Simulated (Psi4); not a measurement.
# A workflow on HBS (hydrogen boron sulfide)

We compute a geometry optimisation (BLYP/6-31G*), then vibrational wavenumbers, then the energy (CCSD(T)/def2-TZVP), then the excited states (TD-BLYP/6-31G*) of HBS (hydrogen boron sulfide). 

Program for the calculation: Psi4 1.11.

**Measured values to compare with.**

From NIST CCCBDB, for the gas: dipole moment 1.3 D.

The runs below are set against these values where they give the same quantity.

## (1) The molecule

HBS has 3 atoms, charge 0, and is taken as a singlet. SMILES: `B=S`. Geometry: relaxed at PBE0-D4/def2-TZVP. The run starts from this shape.

Bond lengths: B1–S2 1.598 Å, B1–H3 1.175 Å. Angles: S2–B1–H3 180.0°.

## (2) A structure relaxation at BLYP/6-31G(d) (density fitting, Cartesian functions) (run 1)

File job.dat:

```
memory 1.6 GB

molecule molecule1 {
  0 1
  B     -0.038660    -0.014560     0.134750
  S      0.399170     0.147640    -1.393290
  H     -0.360510    -0.133080     1.258530
}

set basis 6-31G*
set geom_maxiter 60

e, wfn = opt('blyp', return_wfn=True)
print_variables()
```

Command:

```sh
$ psi4 job.dat job.out -n 1
```

job.out:

```text
[...]
  Running in cs symmetry.
[...]
  Nuclear repulsion =   31.801084826958359
[...]
  Multiplicity = 1
[...]
  Nalpha       = 11
  Nbeta        = 11
[...]
    Number of basis functions: 36
[...]
   @DF-RKS iter   1:  -423.53101183846070   -2.08280e-01   1.23080e-02 DIIS/ADIIS
[...]
   @DF-RKS iter   6:  -423.61964922607137   -3.46745e-12   8.75650e-09 DIIS
[...]
    Orbital Energies [Eh]
    ---------------------
    Doubly Occupied:
       1Ap   -88.132755     2Ap    -7.677074     3Ap    -6.598782
       4Ap    -5.704387     1App   -5.703263     5Ap    -5.703263
       6Ap    -0.653490     7Ap    -0.426953     8Ap    -0.332052
       2App   -0.257164     9Ap    -0.257164
[...]
  @DF-RKS Final Energy:  -423.61964922607137
   => Energetics <=
    Nuclear Repulsion Energy =             31.3757314843443531
    One-Electron Energy =                -645.6676422786752028
    Two-Electron Energy =                 220.7076790313978449
    DFT Exchange-Correlation Energy =     -30.0354174631383444
    Empirical Dispersion Energy =           0.0000000000000000
    VV10 Nonlocal Energy =                  0.0000000000000000
    Total Energy =                       -423.6196492260713740
[...]
  -Total Gradient:
     Atom            X                  Y                   Z
    ------   -----------------  -----------------  -----------------
       1        0.000093459430    -0.000000516015     0.000000000000
       2       -0.000093081777    -0.000005343016     0.000000000000
       3        0.000014322141     0.000007385256     0.000000000000
[...]
```

On the terminal:

```text
Optimizer: Optimization complete!
```

Run time: 7.2 s. Hardware: 1 thread of Intel Xeon Platinum 8259CL at 2.50GHz (Skylake/Cascade Lake), shared host; peak memory 0.29 GiB.

The path in brief:

```
step  energy from the first frame kept (eV)  largest force (eV/Å)
   0                                 0.0000                1.0710
   1                                -0.0127                0.0927
   2                                -0.0128                0.0048
```

After the run. Bond lengths: B1–S2 1.621 Å, B1–H3 1.181 Å. Angles: S2–B1–H3 180.0°.

## (3) The harmonic vibrations at BLYP/6-31G(d) (density fitting, Cartesian functions) (run 2)

File job.dat:

```
memory 1600 MB

molecule mol {
  0 1
  B      0.000000     0.000000    -0.146607
  S      0.000000     0.000000     1.474488
  H      0.000000     0.000000    -1.327881
}

set basis 6-31G*
set t 298.15
set rotational_symmetry_number 1

result = freq('blyp')
print_variables()
```

Command:

```sh
$ psi4 -n 1 job.dat job.out
```

job.out:

```text
[...]
  Running in c2v symmetry.
[...]
  Nuclear repulsion =   31.375727985791919
[...]
  Multiplicity = 1
[...]
  Nalpha       = 11
  Nbeta        = 11
[...]
    Number of basis functions: 36
[...]
   @DF-RKS iter   1:  -423.53736559249296   -2.35611e-01   1.50973e-02 DIIS/ADIIS
[...]
  Running in cs symmetry.
[...]
   @DF-RKS iter  10:  -423.61964906249131   -3.97904e-13   6.61841e-09 DIIS
[...]
  @DF-RKS Final Energy:  -423.61964906249131
   => Energetics <=
    Nuclear Repulsion Energy =             31.3757211695906477
    One-Electron Energy =                -645.6676216247802813
    Two-Electron Energy =                 220.7076677311830224
    DFT Exchange-Correlation Energy =     -30.0354163384847084
    Empirical Dispersion Energy =           0.0000000000000000
    VV10 Nonlocal Energy =                  0.0000000000000000
    Total Energy =                       -423.6196490624913054
[...]
  -Total Gradient:
     Atom            X                  Y                   Z
    ------   -----------------  -----------------  -----------------
       1        0.000000000000    -0.000118891995     0.000094369111
       2        0.000000000000     0.000050135558    -0.000093133990
       3        0.000000000000     0.000068793662     0.000013543614
[...]
  ==> Harmonic Vibrational Analysis <==
[...]
  Freq [cm^-1]                 696.9371            696.9371           1150.8506
[...]
  IR activ [km/mol]             1.4910              1.4910             39.8384
[...]
  Freq [cm^-1]                2809.0415
[...]
  IR activ [km/mol]            23.1721
[...]
  Total E_0, Enthalpy at 0 [K]                                                         -423.60745245 [Eh]
[...]
  Total H, Enthalpy at  298.15 [K]                                                     -423.60389961 [Eh]
[...]
```

It took 19 s on 1 thread of Intel Xeon Platinum 8259CL at 2.50GHz (Skylake/Cascade Lake), shared host; peak memory 0.28 GiB.

## (4) The energy at CCSD(T)/def2-TZVP (run 3)

File calc.dat:

```
memory 1600 MB

molecule {
  B     -0.043229    -0.016040     0.150849
  S      0.400943     0.148227    -1.399530
  H     -0.366860    -0.135527     1.280625
  units angstrom
  symmetry c1
}

set globals {
  scf_type        pk
  num_frozen_docc 6
}

e_tot, wfn = energy("ccsd(t)/def2-TZVP", return_wfn=True)
```

Command:

```sh
$ psi4 calc.dat calc.out -n 1
```

calc.out:

```text
[...]
  Running in c1 symmetry.
[...]
  Nuclear repulsion =   31.375736534858220
[...]
  Multiplicity = 1
[...]
  Nalpha       = 11
  Nbeta        = 11
[...]
    Number of basis functions: 74
[...]
   @RHF iter   1:  -422.80821169254227   -6.90861e-01   3.30743e-03 ADIIS/DIIS
[...]
   @RHF iter  10:  -422.82920893987045   -1.87583e-12   3.46624e-09 DIIS
[...]
  @RHF Final Energy:  -422.82920893987045
   => Energetics <=
    Nuclear Repulsion Energy =             31.3757365348582198
    One-Electron Energy =                -645.6033035378160321
    Two-Electron Energy =                 191.3983580630873576
    Total Energy =                       -422.8292089398704547
[...]
 Multipole Moments:
 ------------------------------------------------------------------------------------
     Multipole            Electronic (a.u.)      Nuclear  (a.u.)        Total (a.u.)
 ------------------------------------------------------------------------------------
 L = 1.  Multiply by 2.5417464519 to convert [e a0] to [Debye]
 Dipole X            :          0.2462252           -1.0706649           -0.8244397
 Dipole Y            :          0.0253063           -0.1107221           -0.0854158
 Dipole Z            :         -0.0000000            0.0000000           -0.0000000
 Magnitude           :                                                    0.8288526
[...]
      * MP2 total energy                      = -423.087093241797902
[...]
      * CCSD total energy                     = -423.108988465932953
[...]
      * CCSD(T) total energy                  = -423.125064139613926
[...]
```

Run time: 9.3 s. Hardware: 1 thread of Intel Xeon Platinum 8259CL at 2.50GHz (Skylake/Cascade Lake), shared host; peak memory 0.45 GiB.

## (5) The excited states at TD-BLYP/6-31G(d) (density fitting, Cartesian functions, save jk yes) (run 4)

File job.inp:

```
memory 1600 MB

molecule molecule1 {
  B     -0.043229    -0.016040     0.150849
  S      0.400943     0.148227    -1.399530
  H     -0.366860    -0.135527     1.280625
}

set {
  basis 6-31G*
  save_jk true
}

from psi4.driver.procrouting.response.scf_response import tdscf_excitations
E, wfn = energy("blyp", return_wfn=True)
states = tdscf_excitations(wfn, states=4, tda=False)
```

Command:

```sh
$ psi4 -i job.inp -o job.out -n 1
```

job.out:

```text
[...]
  Running in cs symmetry.
[...]
  Nuclear repulsion =   31.375736534858220
[...]
  Multiplicity = 1
[...]
  Nalpha       = 11
  Nbeta        = 11
[...]
    Number of basis functions: 36
[...]
   @DF-RKS iter   1:  -423.53736548176272   -2.35610e-01   1.18853e-02 ADIIS/DIIS
[...]
   @DF-RKS iter   8:  -423.61964922618563   -1.36021e-09   1.67580e-07 DIIS
[...]
  @DF-RKS Final Energy:  -423.61964922618563
   => Energetics <=
    Nuclear Repulsion Energy =             31.3757365348582198
    One-Electron Energy =                -645.6676396106653328
    Two-Electron Energy =                 220.7076707996872642
    DFT Exchange-Correlation Energy =     -30.0354169500657520
    Empirical Dispersion Energy =           0.0000000000000000
    VV10 Nonlocal Energy =                  0.0000000000000000
    Total Energy =                       -423.6196492261856292
[...]
 Multipole Moments:
 ------------------------------------------------------------------------------------
     Multipole            Electronic (a.u.)      Nuclear  (a.u.)        Total (a.u.)
 ------------------------------------------------------------------------------------
 L = 1.  Multiply by 2.5417464519 to convert [e a0] to [Debye]
 Dipole X            :          0.5053448           -1.0706649           -0.5653200
 Dipole Y            :          0.0521481           -0.1107221           -0.0585740
 Dipole Z            :          0.0000000            0.0000000            0.0000000
 Magnitude           :                                                    0.5683464
[...]
                                    Excitation Energy         Total Energy        Oscillator Strength             Rotatory Strength
[...]
Excited State    1 (1 App):   0.19300 au   236.08 nm f = 0.0000
[...]
Excited State    2 (1 App):   0.19855 au   229.48 nm f = 0.0000
[...]
```

Wall time 6.6 s (1 thread of Intel Xeon Platinum 8259CL at 2.50GHz (Skylake/Cascade Lake), shared host); peak memory 0.27 GiB.

The roots found:

| excited state | energy (eV) | strength | label |
| --- | --- | --- | --- |
| 1 | 5.252 | 0.0000 | App 1 |
| 2 | 5.403 | 0.0000 | App 1 |
| 3 | 5.403 | 0.0000 | Ap 1 |
| 4 | 7.686 | 0.0154 | Ap 1 |

## (6) Summary of results

| quantity | value |
| --- | --- |
| run 1, BLYP/6-31G*: total energy at the end | -423.61965 Eh |
| run 1, BLYP/6-31G*: dipole moment | 1.44 D |
| run 1, BLYP/6-31G*: HOMO energy | -7.00 eV |
| run 1, BLYP/6-31G*: LUMO energy | -1.75 eV |
| run 1, BLYP/6-31G*: HOMO–LUMO gap | 5.25 eV |
| run 2, BLYP/6-31G*: lowest harmonic wavenumber | 697 cm⁻¹ |
| run 2, BLYP/6-31G*: highest harmonic wavenumber | 2809 cm⁻¹ |
| run 2, BLYP/6-31G*: zero-point energy | 32.0 kJ/mol |
| run 2, BLYP/6-31G*: ideal-gas entropy at 298.15 K (symmetry number 1 as used) | 51.5 cal/(mol K) |
| run 3, CCSD(T)/def2-TZVP: total energy | -423.12506 Eh |
| run 3, CCSD(T)/def2-TZVP: HOMO energy (Hartree–Fock orbitals) | -10.86 eV |
| run 3, CCSD(T)/def2-TZVP: LUMO energy (Hartree–Fock orbitals) | 2.05 eV |
| run 3, CCSD(T)/def2-TZVP: HOMO–LUMO gap (Hartree–Fock orbitals) | 12.90 eV |
| run 3, CCSD(T)/def2-TZVP: correlation energy (6 core orbitals frozen) | -295.9 mEh |
| run 3, CCSD(T)/def2-TZVP: (T) correction | -16.08 mEh |
| run 3, CCSD(T)/def2-TZVP: T1 diagnostic | 0.020 |
| run 4, TD-BLYP/6-31G*: ground-state or mean-field energy | -423.61965 Eh |
| run 4, TD-BLYP/6-31G*: dipole moment (BLYP Kohn–Sham density) | 1.44 D |
| run 4, TD-BLYP/6-31G*: HOMO energy (BLYP Kohn–Sham orbitals) | -7.00 eV |
| run 4, TD-BLYP/6-31G*: LUMO energy (BLYP Kohn–Sham orbitals) | -1.75 eV |
| run 4, TD-BLYP/6-31G*: HOMO–LUMO gap (BLYP Kohn–Sham orbitals) | 5.25 eV |
| run 4, TD-BLYP/6-31G*: lowest excitation energy | 5.25 eV |

The optimisation (run 1, BLYP/6-31G*) took 3 steps and changed the energy by -0.013 eV. All 4 modes (run 2, BLYP/6-31G*) are real, so the shape is a minimum at this level. At BLYP/6-31G*: Experiment gives 1.30 D for the dipole moment (NIST CCCBDB), so the computed value is 0.14 D (11 %) too high. The T1 diagnostic (run 3, CCSD(T)/def2-TZVP) of 0.020 is above the customary mark for such species, so a single reference may not serve. The triples (run 3, CCSD(T)/def2-TZVP) make up 5.4 % of the correlation energy. The brightest of the 4 transitions from the ground state lies at 7.69 eV (161 nm, f = 0.015); the lowest, at 5.25 eV, has f = 0.000.
